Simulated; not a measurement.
# P2HS (quartet): relaxing a cheap start

Where does this start of P2HS (quartet) end when it is relaxed?

Method: UKS PBE0/def2-TZVP; program: unnamed code, Gaussian basis.

## (1) Starting geometry

4 atoms, charge 0, spin multiplicity 4.

Atoms are counted from 1 here; the program's logs count them from 0.

Bond lengths: P1–P2 2.128 Å, P2–S3 2.008 Å, P2–H4 1.410 Å. Angles: P1–P2–S3 104.0°, P1–P2–H4 103.0°, S3–P2–H4 102.4°.

The start was built by rule and, where that kept it together, relaxed with GFN2-xTB. Sticks and bond lists go by distance. 

## (2) Relaxation

Contents of in.yaml:

```yaml
crystal:
  periodic: [false, false, false]
  atoms:
    - {symbol: P, position_ang: [-1.619343, -0.556226, -0.244238]}
    - {symbol: P, position_ang: [0.011474, 0.810162, -0.219019]}
    - {symbol: S, position_ang: [1.542374, -0.274706, 0.497286]}
    - {symbol: H, position_ang: [0.342816, 0.935661, -1.584100]}
basis:
  gaussian: {orbitals: def2-TZVP}
magnetization: {spin_polarized: true, initial_magnetization: 3}
hamiltonian: {xc: pbe0}
relax: {f_tol: 0.004, max_steps: 80}
```

Started as:

```bash
dft run in.yaml --threads 1 --pin off --events-out ev --progress --plain --max-ram 2176MiB
```

Log:

```text
Functional definition: PBE0
  name "PBE0"
  cite "Adamo & Barone, J. Chem. Phys. 110, 6158 (1999) doi:10.1063/1.478522"
  cite "Perdew, Burke & Ernzerhof, Phys. Rev. Lett. 77, 3865 (1996) doi:10.1103/PhysRevLett.77.3865"
  parent pbe
  parameter a = 0.25
  parameter kappa = 0.804
  parameter beta = 0.06672455060314922
  exchange = (1 - a)*pbe_x(kappa = kappa, mu = beta*pi^2/3) + a*exact_x
  correlation = pbe_c(beta = beta)
879 factors; their error is unknown
mean field evaluation 1: about -29416.5555 eV, gradient 9.4e0 eV
mean field evaluation 2: about -29416.4172 eV, gradient 1.1e1 eV
mean field evaluation 4: about -29417.2543 eV, gradient 1.5e0 eV
mean field evaluation 8: about -29417.3165 eV, gradient 1.2e-1 eV
mean field evaluation 16: about -29417.3169 eV, gradient 1.6e-3 eV
mean field -29417.31690268 eV, -1081.0664563999 hartree, gradient 1.2e-5 eV, S^2 3.766125; 2 other end points of the search recorded, 0 dependent functions left out
the calculation of the forces begins
reference -29417.31692821 eV, -1081.0664573380 hartree; 25, 22 occupied and 92, 95 virtual orbitals, 879 factors
relax step   1: F+E_penalty+E_count = -29417.31690268 eV  Δ(F+E_penalty+E_count) = +0.000e0 eV  max|allowed force component| = 6.816e-1 eV/Å  Δτ_max = 0.0000 Å  (60 SCF iters, accepted)
these checks for a lower state are left out or cut short: starts, cluster_reference, orbital_swaps, neighbouring_geometries, increment
879 factors; their error is unknown
mean field evaluation 32: about -29417.3031 eV, gradient 7.2e-2 eV
mean field -29417.34558261 eV, -1081.0675103679 hartree, gradient 1.2e-5 eV, S^2 3.766299; 0 other end points of the search recorded, 0 dependent functions left out
the calculation of the forces begins
reference -29417.34560821 eV, -1081.0675113088 hartree; 25, 22 occupied and 92, 95 virtual orbitals, 879 factors
relax step   2: F+E_penalty+E_count = -29417.34558261 eV  Δ(F+E_penalty+E_count) = -2.868e-2 eV  max|allowed force component| = 2.971e-1 eV/Å  Δτ_max = 0.0764 Å  (44 SCF iters, accepted)
these checks for a lower state are left out or cut short: starts, cluster_reference, orbital_swaps, neighbouring_geometries, increment
879 factors; their error is unknown
mean field -29417.35161008 eV, -1081.0677318734 hartree, gradient 2.1e-5 eV, S^2 3.766215; 0 other end points of the search recorded, 0 dependent functions left out
the calculation of the forces begins
reference -29417.35163569 eV, -1081.0677328146 hartree; 25, 22 occupied and 92, 95 virtual orbitals, 879 factors
relax step   3: F+E_penalty+E_count = -29417.35161008 eV  Δ(F+E_penalty+E_count) = -6.027e-3 eV  max|allowed force component| = 8.381e-2 eV/Å  Δτ_max = 0.0189 Å  (40 SCF iters, accepted)
these checks for a lower state are left out or cut short: starts, cluster_reference, orbital_swaps, neighbouring_geometries, increment
879 factors; their error is unknown
mean field -29417.35197366 eV, -1081.0677452346 hartree, gradient 1.2e-5 eV, S^2 3.766173; 0 other end points of the search recorded, 0 dependent functions left out
the calculation of the forces begins
reference -29417.35199929 eV, -1081.0677461766 hartree; 25, 22 occupied and 92, 95 virtual orbitals, 879 factors
relax step   4: F+E_penalty+E_count = -29417.35197366 eV  Δ(F+E_penalty+E_count) = -3.636e-4 eV  max|allowed force component| = 1.161e-2 eV/Å  Δτ_max = 0.0058 Å  (40 SCF iters, accepted)
these checks for a lower state are left out or cut short: starts, cluster_reference, orbital_swaps, neighbouring_geometries, increment
879 factors; their error is unknown
mean field -29417.35200922 eV, -1081.0677465415 hartree, gradient 1.6e-5 eV, S^2 3.766158; 0 other end points of the search recorded, 0 dependent functions left out
the calculation of the forces begins
reference -29417.35203487 eV, -1081.0677474842 hartree; 25, 22 occupied and 92, 95 virtual orbitals, 879 factors
relax step   5: F+E_penalty+E_count = -29417.35200922 eV  Δ(F+E_penalty+E_count) = -3.556e-5 eV  max|allowed force component| = 9.234e-3 eV/Å  Δτ_max = 0.0053 Å  (36 SCF iters, accepted)
these checks for a lower state are left out or cut short: starts, cluster_reference, orbital_swaps, neighbouring_geometries, increment
879 factors; their error is unknown
mean field evaluation 64: about -29417.3099 eV, gradient 7.7e-2 eV
mean field -29417.35202021 eV, -1081.0677469455 hartree, gradient 5.4e-5 eV, S^2 3.766156; 0 other end points of the search recorded, 0 dependent functions left out
the calculation of the forces begins
reference -29417.35204586 eV, -1081.0677478881 hartree; 25, 22 occupied and 92, 95 virtual orbitals, 879 factors
relax step   6: F+E_penalty+E_count = -29417.35202021 eV  Δ(F+E_penalty+E_count) = -1.099e-5 eV  max|allowed force component| = 1.606e-3 eV/Å  Δτ_max = 0.0013 Å  (30 SCF iters, accepted)
879 factors; their error is unknown
mean field evaluation 96: about -29417.3441 eV, gradient 9.7e-1 eV
mean field -29417.35202021 eV, -1081.0677469455 hartree, gradient 5.4e-5 eV, S^2 3.766156; 3 other end points of the search recorded, 0 dependent functions left out
the calculation of the forces begins
reference -29417.35204586 eV, -1081.0677478881 hartree; 25, 22 occupied and 92, 95 virtual orbitals, 879 factors
Total energy: -29417.35204586 eV, -1081.0677478881 hartree
Atom 0 at    -1.653063    -0.571389    -0.230342 Å, force    -0.000923    -0.000823    -0.000044 eV/Å
Atom 1 at     0.051999     0.777849    -0.236854 Å, force     0.000029     0.001606    -0.000158 eV/Å
Atom 2 at     1.549379    -0.275437     0.535280 Å, force     0.000850    -0.000673     0.000378 eV/Å
Atom 3 at     0.329005     0.983867    -1.618154 Å, force     0.000044    -0.000110    -0.000175 eV/Å
Dipole moment:    -0.198018     0.125289    -0.214441 e Å
```

It took 33 s on 1 thread of Intel Xeon Platinum 8488C, shared host; peak memory 0.3 GiB.

Relaxation path:

| step | energy from step 1 (eV) | largest force component (eV/Å) |
| --- | --- | --- |
| 1 | 0.0000 | 0.6816 |
| 2 | -0.0287 | 0.2971 |
| 3 | -0.0347 | 0.0838 |
| 4 | -0.0351 | 0.0116 |
| 5 | -0.0351 | 0.0092 |
| 6 | -0.0351 | 0.0016 |

Bond lengths before and after, largest changes first:

| bond | before (Å) | after (Å) | change (Å) |
| --- | --- | --- | --- |
| P1–P2 | 2.128 | 2.174 | +0.047 |
| P2–S3 | 2.008 | 1.987 | -0.022 |
| P2–H4 | 1.410 | 1.424 | +0.013 |

Mulliken charges at the end point, from the report:

| atom | value (e) |
| --- | --- |
| P1 | 0.03 |
| P2 | 0.07 |
| S3 | -0.19 |
| H4 | 0.09 |

At the end: Bond lengths: P1–P2 2.174 Å, P2–S3 1.987 Å, P2–H4 1.424 Å. Angles: P1–P2–S3 105.1°, P1–P2–H4 104.2°, S3–P2–H4 107.9°.

## (3) What came out

| quantity | value |
| --- | --- |
| steps | 6 |
| energy gained | 0.035 eV |
| shift from the start (rms) | 0.049 Å |
| total energy | -29417.3520 eV |
| dipole moment | 1.53 D |
| ⟨S²⟩ | 3.766 |

The bonds of the start are those of the end. P1–P2 went from 2.128 to 2.174 Å. No vibrations were run, so this is a stationary point, not a proven minimum, and this spin need not be the ground state's.
